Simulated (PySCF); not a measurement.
HLi, charge +1, doublet, at the geometry of the source list (a state made from the parent by changing its charge; the spin is typed, not shown lowest); DF-B97M-V/6-31G** (PySCF).

The PySCF input:
```python
from pyscf import gto, scf, dft

mol = gto.Mole()
mol.atom = '''
    Li    0.382700    0.116100   -0.559600
    H    -0.382700   -0.116100    0.559600
'''
mol.basis = '6-31g**'
mol.charge = 1
mol.spin = 1
mol.verbose = 4
mol.build()

mf = dft.UKS(mol)
mf.xc = 'b97m_v'
mf = mf.density_fit(auxbasis='def2-universal-jkfit')
mf.kernel()
```

It wrote (shortened):

```
PySCF version 2.14.0

[INPUT] verbose = 4
[INPUT] num. atoms = 2
[INPUT] num. electrons = 3
[INPUT] charge = 1
[INPUT] spin (= nelec alpha-beta = 2S) = 1
[INPUT] symmetry False subgroup None
[INPUT] Mole.unit = angstrom
[INPUT] Symbol           X                Y                Z      unit          X                Y                Z       unit  Magmom
[INPUT]  1 Li     0.382700000000   0.116100000000  -0.559600000000 AA    0.723198187871   0.219397203062  -1.057490739307 Bohr   0.0
[INPUT]  2 H     -0.382700000000  -0.116100000000   0.559600000000 AA   -0.723198187871  -0.219397203062   1.057490739307 Bohr   0.0

nuclear repulsion = 1.15403825391246
number of shells = 9
number of NR pGTOs = 34
number of NR cGTOs = 19
basis = 6-31g**
ecp = {}

******** <class 'pyscf.df.df_jk.DFUKS'> ********
method = DFUKS
initial guess = minao
damping factor = 0
level_shift factor = 0
DIIS = <class 'pyscf.scf.diis.CDIIS'>
diis_start_cycle = 1
diis_space = 8
diis_damp = 0
SCF conv_tol = 1e-09
SCF conv_tol_grad = None
SCF max_cycles = 50
direct_scf = False
number electrons alpha = 2  beta = 1
XC library pyscf.dft.libxc version 7.1.2
    S. Lehtola, C. Steigemann, M. J. T. Oliveira, and M. A. L. Marques,  SoftwareX 7, 1–5 (2018)
XC functionals = b97m_v
    N. Mardirossian and M. Head-Gordon,  J. Chem. Phys. 142, 074111 (2015)
radial grids:
    Treutler-Ahlrichs [JCP 102, 346 (1995); DOI:10.1063/1.469408] (M4) radial grids

becke partition: Becke, JCP 88, 2547 (1988); DOI:10.1063/1.454033
pruning grids: <function nwchem_prune>
grids dens level: 3
symmetrized grids: False
atomic radii adjust function: <function treutler_atomic_radii_adjust>
** Following is NLC and NLC Grids **
NLC functional = b97m_v
radial grids:
    Treutler-Ahlrichs [JCP 102, 346 (1995); DOI:10.1063/1.469408] (M4) radial grids

becke partition: Becke, JCP 88, 2547 (1988); DOI:10.1063/1.454033
pruning grids: <function nwchem_prune>
grids dens level: 3
symmetrized grids: False
atomic radii adjust function: <function treutler_atomic_radii_adjust>
small_rho_cutoff = 0
Set gradient conv threshold to 3.16228e-05
tot grids = 23536
tot grids = 23536
init E= -7.97805807391033

cycle= 1 E= -7.76874994762546  delta_E= 0.209  |g|= 0.0782  |ddm|= 0.616
cycle= 2 E= -7.77530856337869  delta_E= -0.00656  |g|= 0.0117  |ddm|= 0.135
cycle= 3 E= -7.7754193648568  delta_E= -0.000111  |g|= 0.00131  |ddm|= 0.0165
cycle= 4 E= -7.77542003778913  delta_E= -6.73e-07  |g|= 0.000118  |ddm|= 0.000771
cycle= 5 E= -7.77542004270607  delta_E= -4.92e-09  |g|= 4.69e-06  |ddm|= 7.53e-05
cycle= 6 E= -7.77542004270391  delta_E= 2.17e-12  |g|= 1.17e-07  |ddm|= 9.5e-06
Extra cycle  E= -7.77542004270393  delta_E= -2.31e-14  |g|= 1.39e-08  |ddm|= 2.17e-07
converged SCF energy = -7.77542004270393  <S^2> = 0.7500106  2S+1 = 2.0000106
```
